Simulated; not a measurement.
A run. Input:

Input:
```yaml
crystal:
  lattice:
    - [1.6488134449, -5.3438447029, 0.0]
    - [1.6488134449, 5.3438447029, 0.0]
    - [0.0, 0.0, 4.4730689209]
  atoms:
    - { symbol: P, position: [0.4012289027, 0.5987710973, 0.5856468147] }
    - { symbol: P, position: [0.5987710973, 0.4012289027, 0.4143531853] }
    - { symbol: P, position: [0.9012289027, 0.0987710973, 0.9143531853] }
    - { symbol: P, position: [0.0987710973, 0.9012289027, 0.0856468147] }
kpoints:
  mp_grid: { grid: [13, 13, 9] }
hamiltonian:
  xc: r2scan
  dispersion: d4
  pseudopotentials: { kind: paw }
scf:
  occupations: { method: fermi_dirac, width: 0.1 }
phonons:
  method: dfpt
  response_accuracy: low
  eigenvectors: true
  rigid_motions: translations
```

Output (shortened):

```
Pseudopotential: P, paw, valence charge 5
Functional definition: r2SCAN
Crystal: 4 atoms, lattice volume = 78.824 Å³
Basis set: ecut = 500 eV, 1981 PW (Γ), exchange–correlation on 240×240×180 points (125 copies of the dense FFT grid, shifted against one another)
Bands: 14, of which v1, the nominal top of the filled ones, is band 10 counted from 1 (9 counted from 0)
Symmetry: 8 space group operations
k-points: 761 of 1521 (irreducible under 1 space group operation, time reversal used)
SCF iter   1: F=—  HF=-3037.179336 eV  |F-HF|=—  |Δ(HF+E_count)|=         —  Δρ=4.54e-3  dr2=1.81e-2  dr2_τ=3.32e-2  ethr=1.77e-3  ⟨swp⟩=7.2  Hψ=78021  notcnv=0
preconditioner: auto → Kerker (q_TF=auto, 2.171 Å⁻¹)
SCF iter   2: F=—  HF=-3037.212527 eV  |F-HF|=—  |Δ(HF+E_count)|=   3.32e-2  Δρ=2.87e-3  dr2=6.69e-3  dr2_τ=1.08e-4  ethr=9.06e-5  ⟨swp⟩=2.6  Hψ=27833  notcnv=0
SCF iter   3: F=—  HF=-3037.211688 eV  |F-HF|=—  |Δ(HF+E_count)|=   8.38e-4  Δρ=3.26e-4  dr2=2.71e-4  dr2_τ=4.02e-5  ethr=3.35e-5  ⟨swp⟩=2.6  Hψ=16975  notcnv=0
SCF iter   4: F=—  HF=-3037.211664 eV  |F-HF|=—  |Δ(HF+E_count)|=   2.41e-5  Δρ=2.09e-4  dr2=9.55e-5  dr2_τ=3.07e-6  ethr=1.35e-6  ⟨swp⟩=2.4  Hψ=15793  notcnv=0
SCF iter   5: F=—  HF=-3037.211658 eV  |F-HF|=—  |Δ(HF+E_count)|=   6.05e-6  Δρ=5.27e-5  dr2=2.50e-6  dr2_τ=2.41e-7  ethr=4.77e-7  ⟨swp⟩=2.1  Hψ=15899  notcnv=0
SCF iter   6: F=—  HF=-3037.211658 eV  |F-HF|=—  |Δ(HF+E_count)|=   9.61e-8  Δρ=1.21e-5  dr2=6.85e-8  dr2_τ=8.41e-9  ethr=1.25e-8  ⟨swp⟩=2.6  Hψ=18884  notcnv=0
SCF iter   7: F=—  HF=-3037.211665 eV  |F-HF|=—  |Δ(HF+E_count)|=   6.11e-6  Δρ=2.93e-6  dr2=7.15e-9  dr2_τ=1.18e-10  ethr=3.42e-10  ⟨swp⟩=2.3  Hψ=18502  notcnv=0
SCF iter   8: F=—  HF=-3037.211665 eV  |F-HF|=—  |Δ(HF+E_count)|=   2.74e-9  Δρ=4.43e-7  dr2=2.10e-10  dr2_τ=4.21e-12  ethr=3.58e-11  ⟨swp⟩=2.8  Hψ=20042  notcnv=0
SCF iter  10: F=-3037.211665 eV  HF=-3037.211665 eV  |F-HF|=1.82e-12  |Δ(HF+E_count)|=  2.73e-12  Δρ=1.77e-8  dr2=2.92e-13  dr2_τ=4.17e-14  ethr=1.00e-12  ⟨swp⟩=8.2  Hψ=67125  notcnv=0
SCF 1 converged in 10 iterations: F = -3037.211665 eV  dr2 = 2.92e-13
WARN: the projector tables of a DFPT response shed from 761 to 1, one for each solve slot …
DFPT response loops at Γ: preconditioner auto → Kerker (q_TF=auto, 2.171 Å⁻¹) (partly filled bands, converged f_vac=0.000) …
SCF converged after 10 iterations
Free energy (F): -3037.211665 eV
Harris-Foulkes:  -3037.211665 eV  (|F-HF|=1.82e-12)
Internal energy: -3037.208982 eV  (E = F + TS)
E sigma→0 (E₀):  -3037.210323 eV
Entropy (-TS):   -0.002683 eV (-0.671 meV/atom)
Fermi energy:    7.327890 eV
--- Per-component energies (eV) ---
  E_band       = 0.873987
  E_kinetic    = 280.236508
  E_local      = -305.691590  (includes V_loc(G=0)·N_el)
  E_nonlocal   = 133.303288
  E_hartree    = 86.207485
  E_xc         = -233.037775
  E_vxc        = -260.041412  (∫ρ·V_xc dr)
  E_paw        = -2303.074323  (= ΣΔE_a)
  E_vpaw       = -31.372937  (= ΣTr[D̂ρ^β])
  E_aug_tail   = 0.000002  (compensation charges beyond the density's cutoff)
  E_vtau       = 12.025159  (kinetic-family band-sum trace: ∫τ·v_τ [+ j·A + Jᵃ·Aᵃ] dr)
  E_ewald      = -694.224364
  E_disp       = -0.564844  (pairwise vdW)
  E_core_change = -0.363369  (= ΣΔE_core)
  E_smearing   = -0.002683  (= −TS)
  E_closure    = 0.000000  (closes the sum)
  Σ components = -3037.211665   (vs F -3037.211665, Δ=0.00e0)
  [band-id]    e_kinetic+e_local+e_nonlocal+2·e_hartree+e_vxc+e_vpaw+e_augmentation_tail+e_vtau = 0.873987   (vs E_band 0.873987, Δ=7.92e-7)
--- Band table (eV; the first three rows and the last of 761) ---
  k-point 0: bands = ["-9.4490", "-6.4401", "-2.9613", "-0.0072", "2.0919", "2.2494", "2.8974", "4.2465", "4.4599", "5.8346", "7.9074", "8.4821", "9.3236", "10.2894"]
  k-point 1: bands = ["-9.3795", "-6.5516", "-2.9729", "-0.0786", "1.9101", "2.3779", "2.9484", "4.4298", "4.7575", "5.3420", "8.3033", "8.6950", "9.2315", "10.1802"]
  k-point 2: bands = ["-9.1739", "-6.8733", "-2.9245", "-0.4108", "1.5850", "3.0965", "3.1203", "4.3313", "4.4596", "5.6448", "8.6291", "8.9640", "9.5757", "9.9753"]
  k-point 760: bands = ["-7.4767", "-5.2190", "-4.5659", "-1.9046", "0.7510", "1.4792", "3.2217", "3.3523", "4.4672", "5.2284", "8.1070", "8.4269", "9.1032", "9.7316"]
--- Phonons (Γ-DFPT): 3 representative perturbations + reference, on 761 of 1521 k-points (Σ response iterations 18) ---
  ASR residual: 5.111e-4 → 0.000e0 eV/Å²; symmetrization residual: 3.254e-5 eV/Å²
  pairwise dispersion correction: d4 (s6 = 1.0, s8 = 0.6018749, s9 = 1.0, a1 = 0.51559235, a2_bohr = 5.77342911), with the weights of each atom's references …
  ASR residual per site (eV/Å²): 5.11e-4 5.11e-4 5.11e-4 5.11e-4
  Γ frequencies (cm⁻¹): 0.00 0.00 0.00 144.08 197.39 235.34 355.29 435.12 435.20 445.77 471.36 478.79
  non-analytic LO–TO correction: not included (Born effective charges unavailable; polar crystals: no LO–TO splitting at Γ)
```

Cost: about 30 core-minutes (a rough figure) on shared cores.

Space group Cmce (black phosphorus). The cell was relaxed with r²SCAN+D4 under the symmetry of its start; of distortions, only those at the zone centre were tested. The measured gap is 0.35 eV (temperature not stated; as given in arXiv:1807.05623), which this level misses. As this level gives no gap, phonon frequencies hold no LO–TO term and depend on the k-mesh and smearing (Fermi–Dirac, 0.1 eV here).

Potentials: the later of the program's two PAW sets.

The program is a plane-wave DFT code.
